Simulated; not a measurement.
# C3: relaxing the atoms, batch in weak fields and harmonic vibrations

The task, for C3: 6 runs in a chain (relaxing the atoms, batch in weak fields and harmonic vibrations).

Program: an electronic-structure code. Level of theory: DFT wB97X-V, Gaussian basis cc-pVTZ, and further levels as typed in the inputs. These are calculated values, not measurements.

**Experimental background.**

The rotational constant of gas-phase C₃ in its vibrational ground state, X ¹Σg⁺ (000), is 0.43058717 ± 0.00000017 cm⁻¹ [1]. It comes from a combined fit of laser-induced fluorescence and Fourier-transform infrared line positions of discharge-produced C₃; uncertainties from this fit are 1σ. The constant rises to 0.44241578 ± 0.00000025 cm⁻¹ with one quantum of bending and to 0.451584 ± 0.000006 cm⁻¹ in the Σg⁺ level with two [1].

The same work puts the bending fundamental ν₂ at 63.41659112 ± 0.00000048 cm⁻¹, with literature lines included in the fit [1]. Above (000), the two-quantum levels lie at 132.8003 ± 0.0008 (Σg⁺) and 133.0356 ± 0.0008 cm⁻¹ (Δg), followed by 207.4240 ± 0.0011 (030, Π), 286.5641 ± 0.0013 (040, Σg⁺) and 370.4479 ± 0.0018 cm⁻¹ (050, Π) [1]. Along the lowest-l levels the spacing grows from 63.4 to 83.9 cm⁻¹, so a harmonic bending frequency computed at the linear geometry is not directly comparable with ν₂, and the ground-state rotational constant likewise includes zero-point averaging.

The antisymmetric stretch ν₃ was measured by infrared absorption in rare-gas matrices. It lies at 2036.59 ± 0.01 cm⁻¹ in solid neon at 5 K, the uncertainty being a 95% bound on the line-centre fit [2]. In solid argon at 10 K, with C₃ from laser-ablated graphite, two bands at 2038.9 and 2034.1 cm⁻¹ are assigned to it [3]. The neon value lies between the two argon bands. The argon spectrum also has a band at 3245.2 cm⁻¹, assigned to ν₁ + ν₃ [3].

In neon ice at 6.5 K, the ¹Πu ← X ¹Σg⁺ absorption appears at 405.6 nm [4].

Two gas-phase values quoted from earlier work are less precise: about 1224 cm⁻¹ for the infrared-inactive symmetric stretch ν₁, from optical spectra, and 2330.9 ± 0.5 cm⁻¹ for the (051) Πg level, which combines five bending quanta with one of ν₃ [1].

Sources

[1] "The Bending of C$_3$: Experimentally Probing the $l$-type Doubling and Resonance" (2023, arXiv:2301.04992)
[2] "Production of carbon clusters $\text{C}_3$ to $\text{C}_{12}$ with a cryogenic buffer-gas beam source" (2017, arXiv:1707.03312)
[3] "Laboratory experiments on the low temperature formation of carbonaceous grains in the ISM" (2017, arXiv:1710.08445)
[4] "Separate silicate and carbonaceous solids formed from mixed atomic and molecular species diffusing in neon ice" (2020, arXiv:2002.10728)

The runs below aren't set against these values.

## Step 1: The starting structure

Bond lengths: C1–C2 1.300 Å, C2–C3 1.300 Å. Angles: C1–C2–C3 180.0°.

As a file:

```xyz
3

C     0.0000    0.0000   -1.3000
C     0.0000    0.0000    0.0000
C     0.0000    0.0000    1.3000
```

## Step 2: Relaxing the atoms: C3

input.yaml reads:

```yaml
relax:
  f_tol: 0.001
  max_steps: 200
crystal:
  periodic: [false, false, false]
  atoms:
    - { symbol: C, position_ang: [0.0, 0.0, -1.3] }
    - { symbol: C, position_ang: [0.0, 0.0, 0.0] }
    - { symbol: C, position_ang: [0.0, 0.0, 1.3] }
basis:
  gaussian: { orbitals: cc-pVTZ }
hamiltonian:
  xc: { name: wB97X-V }
```

Started as:

```sh
$ dft run input.yaml --threads 4 --pin off --max-ram 6144MiB --backend cpu --events-out ev --progress --plain --runs-dir out
```

Log (excerpt; [...] marks lines left out):

```text
Warning: RAYON_NUM_THREADS=4 ignored (pool sized by the plan → 4); use --threads N
[...]
Functional definition: wB97X-V
[...]
      + integral(e_c_pw_opposite_spin*poly(b97_u_opposite, cos0, cos1)) + vv10(b, c)
492 factors; their error is unknown
117 factors; integrals over basis functions are off by at most 2.4e-5 eV
[...]
mean field -3103.08602596 eV, -114.0363081066 hartree, gradient 1.0e-5 eV, S^2 0.000000; 0 other end points of the search recorded, 0 dependent functions left out
[...]
reference -3103.08602476 eV, -114.0363080626 hartree; 9, 9 occupied and 81, 81 virtual orbitals, 492 factors
relax step   1: F+E_penalty+E_count = -3103.08602596 eV  Δ(F+E_penalty+E_count) = +0.000e0 eV  max|allowed force component| = 1.003e0 eV/Å  Δτ_max = 0.0000 Å  (29 SCF iters, accepted)
[...]
relax step   3: F+E_penalty+E_count = -3103.10085679 eV  Δ(F+E_penalty+E_count) = -3.997e-4 eV  max|allowed force component| = 4.258e-3 eV/Å  Δτ_max = 0.0024 Å  (32 SCF iters, accepted)
[...]
relax step   4: F+E_penalty+E_count = -3103.10085704 eV  Δ(F+E_penalty+E_count) = -2.529e-7 eV  max|allowed force component| = 1.322e-4 eV/Å  Δτ_max = 0.0001 Å  (22 SCF iters, accepted)
492 factors; their error is unknown
117 factors; integrals over basis functions are off by at most 2.3e-5 eV
mean field -3103.10085704 eV, -114.0368531389 hartree, gradient 2.1e-5 eV, S^2 0.000000; 1 other end points of the search recorded, 0 dependent functions left out
[...]
reference -3103.10085584 eV, -114.0368530949 hartree; 9, 9 occupied and 81, 81 virtual orbitals, 492 factors
Total energy: -3103.10085584 eV, -114.0368530949 hartree
Atom 0 at    -0.000000    -0.000000    -1.285417 Å, force     0.000000    -0.000000     0.000132 eV/Å
Atom 1 at     0.000000     0.000000     0.000000 Å, force     0.000000     0.000000     0.000000 eV/Å
Atom 2 at    -0.000000    -0.000000     1.285417 Å, force    -0.000000    -0.000000    -0.000132 eV/Å
Dipole moment:     0.000000    -0.000000    -0.000000 e Å
```

Wall time 4.2 s (4 threads of Arm Neoverse V1, shared host); peak memory 0.15 GiB.

Relaxation path:

```csv
step,E - E(step 1) (eV),largest force component (eV/Å)
1,0.0000,1.0030
2,-0.0144,0.1685
3,-0.0148,0.0043
4,-0.0148,0.0001
```

Step 1 is the start.

Before: Bond lengths: C1–C2 1.300 Å, C2–C3 1.300 Å. Angles: C1–C2–C3 180.0°.

After: Bond lengths: C1–C2 1.285 Å, C2–C3 1.285 Å. Angles: C1–C2–C3 180.0°.

## Step 3: Batch in weak fields

It takes the final geometry of step 2.

input.yaml reads:

```yaml
hamiltonian:
  xc: { name: wB97X-V }
batch:
  members: [f0p.yaml, f0m.yaml, f1p.yaml, f1m.yaml, f2p.yaml, f2m.yaml]
output:
  forces: true
scf:
  lower_state_search: "off"
# f0m.yaml, one of 6 members:
crystal:
  periodic: [false, false, false]
  atoms:
    - { symbol: C, position_ang: [0.0, 0.0, -1.28541677] }
    - { symbol: C, position_ang: [0.0, 0.0, 0.0] }
    - { symbol: C, position_ang: [0.0, 0.0, 1.28541677] }
basis:
  gaussian:
    orbitals: cc-pVTZ
    point_charges:
      - { charge: 2.500062, position_ang: [60.0, 0.0, 0.0] }
      - { charge: -2.500062, position_ang: [-60.0, 0.0, 0.0] }
```

Log (excerpt; [...] marks lines left out):

```text
Warning: RAYON_NUM_THREADS=4 ignored (pool sized by the plan → 4); use --threads N
[...]
[... 1 set-up line as earlier in the session ...]
[...]
      + integral(e_c_pw_opposite_spin*poly(b97_u_opposite, cos0, cos1)) + vv10(b, c)
[...]
      + integral(e_c_pw_opposite_spin*poly(b97_u_opposite, cos0, cos1)) + vv10(b, c)
[...]
      + integral(e_c_pw_opposite_spin*poly(b97_u_opposite, cos0, cos1)) + vv10(b, c)
[...]
      + integral(e_c_pw_opposite_spin*poly(b97_u_opposite, cos0, cos1)) + vv10(b, c)
[...]
      + integral(e_c_pw_opposite_spin*poly(b97_u_opposite, cos0, cos1)) + vv10(b, c)
[...]
      + integral(e_c_pw_opposite_spin*poly(b97_u_opposite, cos0, cos1)) + vv10(b, c)
Member 0: Total energy: -3103.10089817 eV, -114.0368546504 hartree
Member 0: Atom 0 at     0.000000     0.000000    -1.285417 Å, force    -0.003242     0.000000     0.000126 eV/Å
[...]
Member 5: Atom 0 at     0.000000     0.000000    -1.285417 Å, force    -0.000000     0.000000    -0.028938 eV/Å
Member 5: Atom 1 at     0.000000     0.000000     0.000000 Å, force     0.000000    -0.000000     0.058002 eV/Å
Member 5: Atom 2 at     0.000000     0.000000     1.285417 Å, force    -0.000000    -0.000000    -0.029044 eV/Å
Member 5: Dipole moment:     0.000000    -0.000000    -0.010136 e Å
Member 5: Checks for a lower state left out: stability, starts, cluster_reference, orbital_swaps, neighbouring_geometries, increment
Member 4: Total energy: -3103.10095713 eV, -114.0368568171 hartree
Member 4: Atom 0 at     0.000000     0.000000    -1.285417 Å, force    -0.000000     0.000000     0.029044 eV/Å
Member 4: Atom 1 at     0.000000     0.000000     0.000000 Å, force     0.000000    -0.000000    -0.058002 eV/Å
Member 4: Atom 2 at     0.000000     0.000000     1.285417 Å, force    -0.000000    -0.000000     0.028938 eV/Å
Member 4: Dipole moment:     0.000000    -0.000000     0.010136 e Å
Member 4: Checks for a lower state left out: stability, starts, cluster_reference, orbital_swaps, neighbouring_geometries, increment
```

Run time: 4 s. Hardware: 4 threads of Arm Neoverse V1, shared host; peak memory 0.3 GiB.

## Step 4: Harmonic vibrations

It takes the final geometry of step 3.

input.yaml reads:

```yaml
crystal:
  periodic: [false, false, false]
  atoms:
    - { symbol: C, position_ang: [0.0, 0.0, -1.28541677] }
    - { symbol: C, position_ang: [0.0, 0.0, 0.0] }
    - { symbol: C, position_ang: [0.0, 0.0, 1.28541677] }
basis:
  gaussian: { orbitals: cc-pVTZ }
hamiltonian:
  xc: { name: wB97X-V }
phonons: {}
```

Started as:

```sh
$ dft run input.yaml --threads 4 --pin off --max-ram 6144MiB --backend cpu --events-out ev --progress --plain --runs-dir out
```

Log (excerpt; [...] marks lines left out):

```text
Warning: RAYON_NUM_THREADS=4 ignored (pool sized by the plan → 4); use --threads N
[...]
[... 1 set-up line as earlier in the session ...]
[...]
      + integral(e_c_pw_opposite_spin*poly(b97_u_opposite, cos0, cos1)) + vv10(b, c)
492 factors; their error is unknown
117 factors; integrals over basis functions are off by at most 2.3e-5 eV
[...]
mean field -3103.10085704 eV, -114.0368531389 hartree, gradient 1.5e-5 eV, S^2 0.000000; 0 other end points of the search recorded, 0 dependent functions left out
[...]
reference -3103.10085584 eV, -114.0368530949 hartree; 9, 9 occupied and 81, 81 virtual orbitals, 492 factors
[...]
492 factors; their error is unknown
117 factors; integrals over basis functions are off by at most 2.3e-5 eV
[...]
mean field -3103.10085696 eV, -114.0368531358 hartree, gradient 2.1e-6 eV, S^2 0.000000; 0 other end points of the search recorded, 0 dependent functions left out
[...]
reference -3103.10041615 eV, -114.0368369364 hartree; 9, 9 occupied and 81, 81 virtual orbitals, 492 factors
[...]
492 factors; their error is unknown
117 factors; integrals over basis functions are off by at most 2.3e-5 eV
mean field -3103.10041734 eV, -114.0368369804 hartree, gradient 1.0e-6 eV, S^2 0.000000; 0 other end points of the search recorded, 0 dependent functions left out
[...]
reference -3103.10041615 eV, -114.0368369364 hartree; 9, 9 occupied and 81, 81 virtual orbitals, 492 factors
Total energy: -3103.10085584 eV, -114.0368530949 hartree
Atom 0 at     0.000000     0.000000    -1.285417 Å, force     0.000000    -0.000000     0.000132 eV/Å
Atom 1 at     0.000000     0.000000     0.000000 Å, force     0.000000     0.000000     0.000000 eV/Å
Atom 2 at     0.000000     0.000000     1.285417 Å, force    -0.000000    -0.000000    -0.000132 eV/Å
Dipole moment:    -0.000000    -0.000000     0.000000 e Å
Vibrations: 60.50 60.50 1273.69 2185.95 cm⁻¹, zero-point energy 0.221971 eV
```

Run time: 7.9 s. Hardware: 4 threads of Arm Neoverse V1, shared host; peak memory 0.15 GiB.

Harmonic frequencies from the force constants, rigid motions projected out (i: imaginary):

```tsv
mode	cm⁻¹	IR (km/mol)
1	61	12.8
2	61	12.8
3	1274	0.0
4	2187	1024.7
```

## Step 5: Relaxing the atoms: B2PLYP, Gaussian basis cc-pVTZ

input.yaml reads:

```yaml
relax:
  f_tol: 0.001
  max_steps: 200
crystal:
  periodic: [false, false, false]
  atoms:
    - { symbol: C, position_ang: [0.0, 0.0, -1.3] }
    - { symbol: C, position_ang: [0.0, 0.0, 0.0] }
    - { symbol: C, position_ang: [0.0, 0.0, 1.3] }
basis:
  gaussian: { orbitals: cc-pVTZ }
hamiltonian:
  xc: { name: B2PLYP }
```

Started as:

```sh
$ dft run input.yaml --threads 4 --pin off --max-ram 6144MiB --backend cpu --events-out ev --progress --plain --runs-dir out
```

Log (excerpt; [...] marks lines left out):

```text
Warning: RAYON_NUM_THREADS=4 ignored (pool sized by the plan → 4); use --threads N
[...]
Functional definition: B2PLYP
[...]
618 factors; integrals over basis functions are off by at most 2.9e-4 eV
[...]
mean field -3097.98842883 eV, -113.8489748675 hartree, gradient 3.2e-6 eV, S^2 0.000000; 0 other end points of the search recorded, 0 dependent functions left out
3 core orbitals not correlated: weight in the atoms' cores, before any rotation towards them, 1.000 or more for the frozen orbitals, at most 0.000 for the correlated occupied ones
reference -3097.98855863 eV, -113.8489796376 hartree; 6, 6 occupied and 81, 81 virtual orbitals, 618 factors
second order -14.18694526 eV of doubles, -0.00000000 eV of singles
[...]
relax step   1: F+E_penalty+E_count = -3101.81890405 eV  Δ(F+E_penalty+E_count) = +0.000e0 eV  max|allowed force component| = 3.893e-1 eV/Å  Δτ_max = 0.0000 Å  (47 SCF iters, accepted)
[...]
618 factors; integrals over basis functions are off by at most 2.9e-4 eV
mean field -3098.00465786 eV, -113.8495712734 hartree, gradient 4.2e-7 eV, S^2 0.000000; 1 other end points of the search recorded, 0 dependent functions left out
3 core orbitals not correlated: weight in the atoms' cores, before any rotation towards them, 1.000 or more for the frozen orbitals, at most 0.000 for the correlated occupied ones
reference -3098.00478742 eV, -113.8495760347 hartree; 6, 6 occupied and 81, 81 virtual orbitals, 618 factors
second order -14.13572988 eV of doubles, -0.00000000 eV of singles
[...]
Total energy: -3101.82143449 eV, -113.9898352274 hartree
Atom 0 at     0.000000     0.000000    -1.293872 Å, force     0.000000    -0.000000     0.000003 eV/Å
Atom 1 at    -0.000000    -0.000000    -0.000000 Å, force    -0.000000    -0.000000    -0.000000 eV/Å
Atom 2 at     0.000000    -0.000000     1.293872 Å, force    -0.000000     0.000000    -0.000003 eV/Å
Dipole moment:    -0.000000     0.000000    -0.000000 e Å
```

Run time: 5 s. Hardware: 4 threads of Arm Neoverse V1, shared host; peak memory 0.17 GiB.

The steps of the relaxation:

| step | E - E(step 1) (eV) | largest force component (eV/Å) |
| --- | --- | --- |
| 1 | 0.0000 | 0.3893 |
| 2 | -0.0023 | 0.0893 |
| 3 | -0.0024 | 0.0011 |
| 4 | -0.0024 | 0.0000 |

Step 1 is the start.

Before: Bond lengths: C1–C2 1.300 Å, C2–C3 1.300 Å. Angles: C1–C2–C3 180.0°.

After: Bond lengths: C1–C2 1.294 Å, C2–C3 1.294 Å. Angles: C1–C2–C3 180.0°.

## Step 6: Batch in weak fields

It takes the final geometry of step 5.

input.yaml reads:

```yaml
hamiltonian:
  xc: { name: B2PLYP }
batch:
  members: [f0p.yaml, f0m.yaml, f1p.yaml, f1m.yaml, f2p.yaml, f2m.yaml]
output:
  forces: true
scf:
  lower_state_search: "off"
# f0m.yaml, one of 6 members:
crystal:
  periodic: [false, false, false]
  atoms:
    - { symbol: C, position_ang: [0.0, 0.0, -1.29387204] }
    - { symbol: C, position_ang: [0.0, 0.0, 0.0] }
    - { symbol: C, position_ang: [0.0, 0.0, 1.29387204] }
basis:
  gaussian:
    orbitals: cc-pVTZ
    point_charges:
      - { charge: 2.500062, position_ang: [60.0, 0.0, 0.0] }
      - { charge: -2.500062, position_ang: [-60.0, 0.0, 0.0] }
```

Log (excerpt; [...] marks lines left out):

```text
Warning: RAYON_NUM_THREADS=4 ignored (pool sized by the plan → 4); use --threads N
[...]
[... 1 set-up line as earlier in the session ...]
[...]
Member 1: Total energy: -3101.82146689 eV, -113.9898364181 hartree
Member 1: Atom 0 at     0.000000     0.000000    -1.293872 Å, force     0.004208    -0.000000    -0.000001 eV/Å
Member 1: Atom 1 at     0.000000     0.000000     0.000000 Å, force    -0.008428     0.000000    -0.000000 eV/Å
Member 1: Atom 2 at     0.000000     0.000000     1.293872 Å, force     0.004208     0.000000     0.000001 eV/Å
Member 1: Dipole moment:    -0.004274     0.000000     0.000000 e Å
Member 1: Checks for a lower state left out: starts, cluster_reference, orbital_swaps, neighbouring_geometries, increment
Member 0: Total energy: -3101.82146689 eV, -113.9898364181 hartree
Member 0: Atom 0 at     0.000000     0.000000    -1.293872 Å, force    -0.004208    -0.000000    -0.000001 eV/Å
[...]
Member 4: Atom 0 at     0.000000     0.000000    -1.293872 Å, force    -0.000000    -0.000000     0.023283 eV/Å
Member 4: Atom 1 at     0.000000     0.000000     0.000000 Å, force     0.000000     0.000000    -0.046756 eV/Å
Member 4: Atom 2 at     0.000000     0.000000     1.293872 Å, force    -0.000000    -0.000000     0.023450 eV/Å
Member 4: Dipole moment:    -0.000000     0.000000     0.010195 e Å
Member 4: Checks for a lower state left out: starts, cluster_reference, orbital_swaps, neighbouring_geometries, increment
Member 5: Total energy: -3101.82152620 eV, -113.9898385978 hartree
Member 5: Atom 0 at     0.000000     0.000000    -1.293872 Å, force    -0.000000    -0.000000    -0.023450 eV/Å
Member 5: Atom 1 at     0.000000     0.000000     0.000000 Å, force     0.000000     0.000000     0.046756 eV/Å
Member 5: Atom 2 at     0.000000     0.000000     1.293872 Å, force    -0.000000    -0.000000    -0.023283 eV/Å
Member 5: Dipole moment:    -0.000000     0.000000    -0.010195 e Å
Member 5: Checks for a lower state left out: starts, cluster_reference, orbital_swaps, neighbouring_geometries, increment
```

Run time: 6.5 s. Hardware: 4 threads of Arm Neoverse V1, shared host; peak memory 0.38 GiB.

## Step 7: Harmonic vibrations

It takes the final geometry of step 6.

input.yaml reads:

```yaml
crystal:
  periodic: [false, false, false]
  atoms:
    - { symbol: C, position_ang: [0.0, 0.0, -1.29387204] }
    - { symbol: C, position_ang: [0.0, 0.0, 0.0] }
    - { symbol: C, position_ang: [0.0, 0.0, 1.29387204] }
basis:
  gaussian: { orbitals: cc-pVTZ }
hamiltonian:
  xc: { name: B2PLYP }
phonons: {}
```

Started as:

```sh
$ dft run input.yaml --threads 4 --pin off --max-ram 6144MiB --backend cpu --events-out ev --progress --plain --runs-dir out
```

Log (excerpt; [...] marks lines left out):

```text
Warning: RAYON_NUM_THREADS=4 ignored (pool sized by the plan → 4); use --threads N
[...]
[... 1 set-up line as earlier in the session ...]
[...]
614 factors; integrals over basis functions are off by at most 3.2e-4 eV
[...]
mean field -3098.00465733 eV, -113.8495712540 hartree, gradient 3.0e-6 eV, S^2 0.000000; 0 other end points of the search recorded, 0 dependent functions left out
3 core orbitals not correlated: weight in the atoms' cores, before any rotation towards them, 1.000 or more for the frozen orbitals, at most 0.000 for the correlated occupied ones
reference -3098.00478689 eV, -113.8495760153 hartree; 6, 6 occupied and 81, 81 virtual orbitals, 614 factors
second order -14.13572986 eV of doubles, -0.00000000 eV of singles
[...]
614 factors; integrals over basis functions are off by at most 3.2e-4 eV
[...]
614 factors; integrals over basis functions are off by at most 3.2e-4 eV
mean field -3098.00424217 eV, -113.8495559971 hartree, gradient 1.3e-6 eV, S^2 0.000000; 0 other end points of the search recorded, 0 dependent functions left out
3 core orbitals not correlated: weight in the atoms' cores, before any rotation towards them, 1.000 or more for the frozen orbitals, at most 0.000 for the correlated occupied ones
reference -3098.00437173 eV, -113.8495607584 hartree; 6, 6 occupied and 81, 81 virtual orbitals, 614 factors
second order -14.13573600 eV of doubles, -0.00000000 eV of singles
[...]
Total energy: -3101.82143396 eV, -113.9898352079 hartree
Atom 0 at     0.000000     0.000000    -1.293872 Å, force    -0.000000    -0.000000     0.000003 eV/Å
Atom 1 at     0.000000     0.000000     0.000000 Å, force    -0.000000    -0.000000    -0.000000 eV/Å
Atom 2 at     0.000000     0.000000     1.293872 Å, force    -0.000000    -0.000000    -0.000003 eV/Å
Dipole moment:    -0.000000     0.000000    -0.000000 e Å
Vibrations: 138.79 138.79 1210.75 2120.23 cm⁻¹, zero-point energy 0.223703 eV
```

It took 13 s on 4 threads of Arm Neoverse V1, shared host; peak memory 0.17 GiB.

Harmonic frequencies from the force constants, rigid motions projected out (i: imaginary):

```tsv
mode	cm⁻¹	IR (km/mol)
1	139	21.6
2	139	21.6
3	1211	0.0
4	2121	665.8
```

## Step 8: Results

```
step                            level  energy above the lowest (eV)  charge  2S+1  ⟨S²⟩  dipole (D)   time
   2  wB97X-V, Gaussian basis cc-pVTZ                         0.000       0     1  0.00        0.00  4.2 s
   4  wB97X-V, Gaussian basis cc-pVTZ                         0.000       0     1  0.00        0.00  7.9 s
   5   B2PLYP, Gaussian basis cc-pVTZ                         0.000       0     1  0.00        0.00    5 s
   7   B2PLYP, Gaussian basis cc-pVTZ                         0.000       0     1  0.00        0.00   13 s
```

Energies compare only among runs of one formula, charge, level and basis; each such set counts from its lowest member.

| quantity | value |
| --- | --- |
| mean polarisability (step 3) | 4.47 Å³ |
| harmonic frequencies (step 4) | +61 to +2187 cm⁻¹ |
| zero-point energy (step 4) | 0.222 eV |
| mean polarisability (step 6) | 4.50 Å³ |
| harmonic frequencies (step 7) | +139 to +2121 cm⁻¹ |
| zero-point energy (step 7) | 0.224 eV |

In step 4 all modes are real: a minimum. In step 7 all modes are real: a minimum.
